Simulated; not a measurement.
# B2H2 (singlet): the correlation ladder at scale of all distances = 2.009, 6-31G, part 2 of 2

Gaussian basis; 6-31G, core rule «outside noble gas», up to 2 orbitals frozen.

**13. CASSCF and MRCISD+Q, 8 electrons in 10 orbitals**

Input file in.yaml:

```yaml
crystal:
  periodic: [false, false, false]
  atoms:
    - {symbol: B, position_ang: [0.000000, 0.000000, 1.531903]}
    - {symbol: B, position_ang: [0.000000, 0.000000, -1.531903]}
    - {symbol: H, position_ang: [0.000000, 0.000000, 3.893952]}
    - {symbol: H, position_ang: [0.000000, 0.000000, -3.893952]}
basis:
  gaussian: {orbitals: 6-31G}
correlation: {method: fic_mrcisd_q, electrons: outside_noble_gas, active_space: {window: {electrons: 8, orbitals: 10}, shells: [{species: B, l: s, shell: 2}, {species: B, l: p, shell: 2}, {species: H, l: s, shell: 1}]}}
```

On the command line:

```sh
$ dft run in.yaml --threads 1 --pin off --events-out ev --progress --plain --max-ram 2393MiB
```

The program printed, shortened:

```text
Functional definition: HF
  name "HF"
  cite "Fock, Z. Phys. 61, 126 (1930) doi:10.1007/BF01340294"
  parent pbe
[...]
489 factors; integrals over basis functions are off by at most 9.1e-8 eV
[...]
mean field -1359.98072432 eV, -49.9783697909 hartree, gradient 2.4e-6 eV, S^2 0.000000; 0 other end points of the search recorded, 0 dependent functions left out; unrestricted orbitals would lower it
reference -1359.98072432 eV, -49.9783697909 hartree; 6, 6 occupied and 16, 16 virtual orbitals, 489 factors
state -1364.95685990 eV, -50.1612394005 hartree
contracted CI cycle   1: correlation 0.00000000 eV, 0.0000000000 hartree, residual 4.76e0 eV
contracted CI cycle   2: correlation -0.53320800 eV, -0.0195950325 hartree, residual 1.27e0 eV
contracted CI cycle   3: correlation -0.56472745 eV, -0.0207533512 hartree, residual 2.63e-1 eV
contracted CI cycle   4: correlation -0.56598450 eV, -0.0207995469 hartree, residual 6.02e-2 eV
contracted CI cycle   5: correlation -0.56604928 eV, -0.0208019274 hartree, residual 1.29e-2 eV
contracted CI cycle   6: correlation -0.56605235 eV, -0.0208020402 hartree, residual 2.74e-3 eV
contracted CI cycle   7: correlation -0.56605249 eV, -0.0208020453 hartree, residual 7.62e-4 eV
state -1364.95685990 eV, -50.1612394005 hartree; corrected -1365.53152556 eV, -50.1823579740 hartree
Total energy: -1365.53152556 eV, -50.1823579740 hartree
Checks for a lower state left out: starts, orbital_swaps
```

Wall time 24 s (1 thread of Intel Xeon at 2.50GHz, shared host); peak memory 0.52 GiB.

From the report: 5,612 determinants; active occupations 1.89, 1.88, 1.78, 1.70, 0.31, 0.20, 0.06, 0.06, 0.06, 0.06.

**14. CASSCF and NEVPT4(SD), 8 electrons in 10 orbitals**

Input file in.yaml:

```yaml
crystal:
  periodic: [false, false, false]
  atoms:
    - {symbol: B, position_ang: [0.000000, 0.000000, 1.531903]}
    - {symbol: B, position_ang: [0.000000, 0.000000, -1.531903]}
    - {symbol: H, position_ang: [0.000000, 0.000000, 3.893952]}
    - {symbol: H, position_ang: [0.000000, 0.000000, -3.893952]}
basis:
  gaussian: {orbitals: 6-31G}
correlation: {method: fic_nevpt4_sd, electrons: outside_noble_gas, active_space: {window: {electrons: 8, orbitals: 10}, shells: [{species: B, l: s, shell: 2}, {species: B, l: p, shell: 2}, {species: H, l: s, shell: 1}]}}
```

Same command.

The program printed:

```text
Functional definition: HF
  name "HF"
  cite "Fock, Z. Phys. 61, 126 (1930) doi:10.1007/BF01340294"
  parent pbe
  exchange = exact_x
  correlation = 0
489 factors; integrals over basis functions are off by at most 9.1e-8 eV
mean field evaluation 1: about -1355.9891 eV, gradient 2.0e1 eV
mean field evaluation 2: about -1355.9897 eV, gradient 2.0e1 eV
mean field evaluation 4: about -1359.9726 eV, gradient 1.1e0 eV
mean field evaluation 8: about -1359.9807 eV, gradient 1.5e-3 eV
mean field -1359.98072432 eV, -49.9783697909 hartree, gradient 2.4e-6 eV, S^2 0.000000; 0 other end points of the search recorded, 0 dependent functions left out; unrestricted orbitals would lower it
reference -1359.98072432 eV, -49.9783697909 hartree; 6, 6 occupied and 16, 16 virtual orbitals, 489 factors
state -1364.95685990 eV, -50.1612394005 hartree
state -1364.95685990 eV, -50.1612394005 hartree; corrected -1365.49879744 eV, -50.1811552375 hartree
Total energy: -1365.49879744 eV, -50.1811552375 hartree
Checks for a lower state left out: starts, orbital_swaps
```

Run time: 23 s. Hardware: 1 thread of Intel Xeon at 2.50GHz, shared host; peak memory 0.52 GiB.

From the report: 5,612 determinants; active occupations 1.89, 1.88, 1.78, 1.70, 0.31, 0.20, 0.06, 0.06, 0.06, 0.06.

**15. CASSCF and NEVPT2, 8 electrons in 10 orbitals**

Input file in.yaml:

```yaml
crystal:
  periodic: [false, false, false]
  atoms:
    - {symbol: B, position_ang: [0.000000, 0.000000, 1.531903]}
    - {symbol: B, position_ang: [0.000000, 0.000000, -1.531903]}
    - {symbol: H, position_ang: [0.000000, 0.000000, 3.893952]}
    - {symbol: H, position_ang: [0.000000, 0.000000, -3.893952]}
basis:
  gaussian: {orbitals: 6-31G}
correlation: {method: sc_nevpt2, electrons: outside_noble_gas, active_space: {window: {electrons: 8, orbitals: 10}, shells: [{species: B, l: s, shell: 2}, {species: B, l: p, shell: 2}, {species: H, l: s, shell: 1}]}}
```

The command is unchanged.

The program printed:

```text
Functional definition: HF
  name "HF"
  cite "Fock, Z. Phys. 61, 126 (1930) doi:10.1007/BF01340294"
  parent pbe
  exchange = exact_x
  correlation = 0
489 factors; integrals over basis functions are off by at most 9.1e-8 eV
mean field evaluation 1: about -1355.9891 eV, gradient 2.0e1 eV
mean field evaluation 2: about -1355.9897 eV, gradient 2.0e1 eV
mean field evaluation 4: about -1359.9726 eV, gradient 1.1e0 eV
mean field evaluation 8: about -1359.9807 eV, gradient 1.5e-3 eV
mean field -1359.98072432 eV, -49.9783697909 hartree, gradient 2.4e-6 eV, S^2 0.000000; 0 other end points of the search recorded, 0 dependent functions left out; unrestricted orbitals would lower it
reference -1359.98072432 eV, -49.9783697909 hartree; 6, 6 occupied and 16, 16 virtual orbitals, 489 factors
state -1364.95685990 eV, -50.1612394005 hartree
state -1364.95685990 eV, -50.1612394005 hartree; corrected -1365.33602302 eV, -50.1751733882 hartree
Total energy: -1365.33602302 eV, -50.1751733882 hartree
Checks for a lower state left out: starts, orbital_swaps
```

Run time: 17 s. Hardware: 1 thread of Intel Xeon at 2.50GHz, shared host.

From the report: 5,612 determinants; active occupations 1.89, 1.88, 1.78, 1.70, 0.31, 0.20, 0.06, 0.06, 0.06, 0.06.

**16. Full CI**

Changes to in.yaml since step 15:

```diff
@@ -9,2 +9,2 @@
   gaussian: {orbitals: 6-31G}
-correlation: {method: sc_nevpt2, electrons: outside_noble_gas, active_space: {window: {electrons: 8, orbitals: 10}, shells: [{species: B, l: s, shell: 2}, {species: B, l: p, shell: 2}, {species: H, l: s, shell: 1}]}}
+correlation: {method: fci, electrons: outside_noble_gas}
```

The command is unchanged.

The program printed, shortened:

```text
Functional definition: HF
  name "HF"
  cite "Fock, Z. Phys. 61, 126 (1930) doi:10.1007/BF01340294"
  parent pbe
[...]
489 factors; integrals over basis functions are off by at most 9.1e-8 eV
[...]
mean field -1359.98072432 eV, -49.9783697909 hartree, gradient 2.4e-6 eV, S^2 0.000000; 0 other end points of the search recorded, 0 dependent functions left out; unrestricted orbitals would lower it
[...]
unrestricted determinant -1361.85969701 eV, -50.0474207635 hartree, S^2 1.4636
2 core orbitals not correlated: weight in the atoms' cores, before any rotation towards them, 1.000 or more for the frozen orbitals, at most 0.000 for the correlated occupied ones
reference -1359.98072432 eV, -49.9783697909 hartree; 4, 4 occupied and 16, 16 virtual orbitals, 489 factors
state -1365.53730632 eV, -50.1825704128 hartree
Total energy: -1365.53730632 eV, -50.1825704128 hartree
```

Run time: 2.5 min. Hardware: 1 thread of Intel Xeon at 2.50GHz, shared host; peak memory 0.37 GiB.

From the report: 2,949,353 determinants, symmetry Ag.

**17. Natural occupations**

Natural occupations of the FCI state about the gap (report; correlated orbitals 1 to 10): 1.889, 1.874, 1.788, 1.694, 0.306, 0.197, 0.059, 0.059, 0.055, 0.055. The count of effectively unpaired electrons, Σ n²(2 − n)², is 0.96; a single determinant of this spin has 0.

**18. The ladder**

The yardstick is full CI for this spin, exact in this basis with these frozen cores. Rows without a time come out of other runs: HF, MP2 and CCSD of CCSD(T), CCSDT of CCSDT(Q), CASSCF and MRCISD of the multireference runs. The times of RCCSD(T), UCCSD(T) include forces.

Differences are taken before rounding.

```tsv
method	energy from the lowest RHF (kJ/mol)	from FCI (kJ/mol)	time
RHF	0.0	+536.1	
UHF	-181.3	+354.8	
RMP2	-295.3	+240.9	
UMP2	-328.7	+207.4	
CISD	-434.1	+102.0	0.71 s
RCCSD	-520.8	+15.3	
UCCSD	-510.5	+25.6	
RCCSD(T)	-533.8	+2.3	4 s
UCCSD(T)	-520.6	+15.5	34 s
BCCD(T)	-533.4	+2.7	4.9 s
RCCSDT	-537.1	-0.9	
UCCSDT	-531.8	+4.3	
CISDTQ	-525.9	+10.2	9 s
RCCSDT(Q)	-536.5	-0.4	6 s
UCCSDT(Q)	-533.7	+2.4	42 s
RCCSDTQ	-536.2	0.0	31 s
CASSCF pair	-142.0	+394.2	
NEVPT2 pair	-353.5	+182.7	0.94 s
MRCISD pair	-481.4	+54.7	
MRCISD+Q pair	-552.4	-16.3	1.8 s
CASSCF valence	-480.1	+56.0	
NEVPT2 valence	-516.7	+19.4	17 s
NEVPT4(SD) valence	-532.4	+3.7	23 s
MRCISD valence	-534.7	+1.4	
MRCISD+Q valence	-535.6	+0.6	24 s
FCI	-536.1	0	2.5 min
```

Among the levels timed on like hardware and quicker than the yardstick, those that no quicker one beats, quickest first: CISD (0.71 s, +102.0 kJ/mol); MRCISD+Q pair (1.8 s, -16.3 kJ/mol); RCCSD(T) (4 s, +2.3 kJ/mol); RCCSDT(Q) (6 s, -0.4 kJ/mol); RCCSDTQ (31 s, 0.0 kJ/mol).


**19. Summary of results**

This closing draws on all 2 parts.

```
                         quantity                                                                                                           value
         FCI below the RHF energy                                                                                                      -5.5565 eV
                    RMP2 from FCI                                                                                                   +240.9 kJ/mol
                    UMP2 from FCI                                                                                                   +207.4 kJ/mol
                   RCCSD from FCI                                                                                                    +15.3 kJ/mol
                RCCSD(T) from FCI                                                                                                     +2.3 kJ/mol
                UCCSD(T) from FCI                                                                                                    +15.5 kJ/mol
               RCCSDT(Q) from FCI                                                                                                     -0.4 kJ/mol
               UCCSDT(Q) from FCI                                                                                                     +2.4 kJ/mol
             NEVPT2 pair from FCI                                                                                                   +182.7 kJ/mol
           MRCISD+Q pair from FCI                                                                                                    -16.3 kJ/mol
          NEVPT2 valence from FCI                                                                                                    +19.4 kJ/mol
levels within 1 kcal/mol (43 meV)  RCCSD(T), BCCD(T), RCCSDT, RCCSDT(Q), UCCSDT(Q), RCCSDTQ, NEVPT4(SD) valence, MRCISD valence, MRCISD+Q valence
                    T1 diagnostic                                                                                                           0.047
   effectively unpaired electrons                                                                                                            0.96
```

**Reading.** RCCSD(T) lands +2.3 kJ/mol from the yardstick (0.4 % of the correlation energy). CCSD(T) misses by +2.3 kJ/mol on the restricted determinant and by +15.5 kJ/mol on the unrestricted one; the two need not hold the same state or core. RCCSDT, RCCSDT(Q), MRCISD+Q pair fall below full CI, which methods that aren't variational can do. With 1.0 effectively unpaired electrons against 0 the state is strongly multireference. Coupled cluster on one determinant still stays close here. Of the multireference levels listed MRCISD+Q valence comes nearest in total energy (+0.6 kJ/mol), which doesn't show that its space is the better one. These misses are within one basis, not against nature.

RCCSDTQ reaches 0.0 kJ/mol from the reference in 31 s, where FCI took 2.5 min; the quickest level in the cost chart, CISD, takes 0.71 s and misses by 102.0 kJ/mol.
